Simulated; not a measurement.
SnO2 (rutile): measured values beside static-lattice DFT from the program (plane waves, PAW), each functional on its own relaxed cell.

Basis and source of the measured values:
- a, c: room temperature; as given in Zenji Hiroi, Progress in Solid State Chemistry (2015), arXiv:1503.02262
- ε∞: temperature not stated; as given in Jiangang He, Cesare Franchini, Journal of Physics Condensed Matter (2017), arXiv:1706.08159
- K_Hill: temperature not stated; as given in Cormac Toher, Corey Oses, Jose J. Plata et al., Physical Review Materials (2017), arXiv:1611.05714
- C11, C12, C13, C33, C44: temperature not stated; as given in arXiv:1811.08464

```tsv
quantity	measured	LDA
a (Å)	…	4.720
c (Å)	…	3.189
ε∞	…	4.54
K_Hill (GPa)	…	208
C11 (GPa)	…	249
C12 (GPa)	…	179
C13 (GPa)	…	155
C33 (GPa)	…	431
C44 (GPa)	…	94.7
```

Complete the blanks.


- a (Å), measured: 4.737
- c (Å), measured: 3.186
- ε∞, measured: 4.06
- K_Hill (GPa), measured: 212
- C11 (GPa), measured: 262
- C12 (GPa), measured: 177
- C13 (GPa), measured: 156
- C33 (GPa), measured: 450
- C44 (GPa), measured: 103

Where the basis is not the static lattice, differences also hold thermal and zero-point effects, which the calculations leave out.

The cell was relaxed under the symmetry of its start. Scalar-relativistic: spin–orbit coupling is off unless named, which matters more the heavier the elements.

Potentials: the earlier of the program's two PAW sets. The files were generated under PBE; for other functionals the program regenerates the frozen cores, and for LDA and PBEsol the local potential too.

The program is a plane-wave DFT code.
